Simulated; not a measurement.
## Data sheet: Sc (DFT)

Sc:
```xyz
2
Lattice="3.2684 0.0000 0.0000 -1.6342 2.8305 0.0000 0.0000 0.0000 5.0710" Properties=species:S:1:pos:R:3 pbc="T T T"
Sc     0.0000     1.8870     3.8032
Sc     1.6342     0.9435     1.2677
```

Space group P6_3/mmc (No. 194), hcp (Mg type); conventional cell a = 3.2684 Å, b = 3.2684 Å, c = 5.0710 Å, α = 90.00°, β = 90.00°, γ = 120.00°.

Method: PBE+D3(BJ) in a plane-wave PAW code. Geometry: relaxed at this level of theory. Other levels are named where they apply.

**Cell and energy**

* **Volume per atom**: 23.46 Å³
* **Density**: 3.18 g/cm³

**Electronic structure**

Electronic character: metallic (no gap)
Density of states at the Fermi level: 2.0 states/eV per atom (mean over ±0.08 eV)

**Mechanics**

* **Bulk modulus (Birch–Murnaghan fit)**: 57.4 GPa
* **Pressure derivative B′**: 3.3
* **Elastic constants (relaxed ions, GPa)**: C11 = 106, C12 = 39.9, C13 = 30.1, C33 = 107, C44 = 33.0
* **Mechanical stability**: stable (all eigenvalues of C positive)
* **Hill bulk and shear moduli**: 57.5 and 34.2 GPa
* **Young's modulus**: 85.7 GPa
* **Poisson's ratio**: 0.25
* **Debye temperature from the elastic constants**: 379 K

Measured values beside these (the calculation is for a static lattice, so differences also hold thermal and zero-point effects unless the basis says static lattice):

```tsv
quantity	measured	PBE+D3(BJ)	basis and source
V (Å³/atom)	24.77	23.46	static lattice; 0 K; as given in K. Lejaeghere, V. Van Speybroeck, G. Van Oost et al., Critical reviews in solid state and materials sciences (2013), arXiv:1204.2733
B₀ (GPa)	55.6	57.4	static lattice; 0 K; zero-point energy and finite temperature contributions removed; sources disagree; as given in Vázquez-Parga, Fernández-Martínez, Viñes, J. Chem. Theory Comput. (2023), doi:10.1021/acs.jctc.3c00612
C11 (GPa)	99.0	106	temperature not stated; as given in Michael J. Mehl, Dimitrios A. Papaconstantopoulos, Physical review. B, Condensed matter (1996), arXiv:mtrl-th/9602003
C13 (GPa)	29.0	30.1	temperature not stated; as given in Michael J. Mehl, Dimitrios A. Papaconstantopoulos, Physical review. B, Condensed matter (1996), arXiv:mtrl-th/9602003
C33 (GPa)	107	107	temperature not stated; as given in Michael J. Mehl, Dimitrios A. Papaconstantopoulos, Physical review. B, Condensed matter (1996), arXiv:mtrl-th/9602003
C44 (GPa)	28.0	33.0	temperature not stated; as given in Michael J. Mehl, Dimitrios A. Papaconstantopoulos, Physical review. B, Condensed matter (1996), arXiv:mtrl-th/9602003
```

The cell was relaxed with PBE+D3(BJ) under the symmetry of its start. The run is not spin-polarised. The pairwise dispersion correction was not fitted to metals. As this level gives no gap, shear constants depend on the k-mesh and smearing (Fermi–Dirac, 0.1 eV here). Axis ratios of metals converge slowly with the k-mesh, so a and c are less sure than the volume. On the denser mesh and wider smearing of the elastic run this cell carries a stress of 0.4 GPa.

Potentials: the later of the program's two PAW sets.
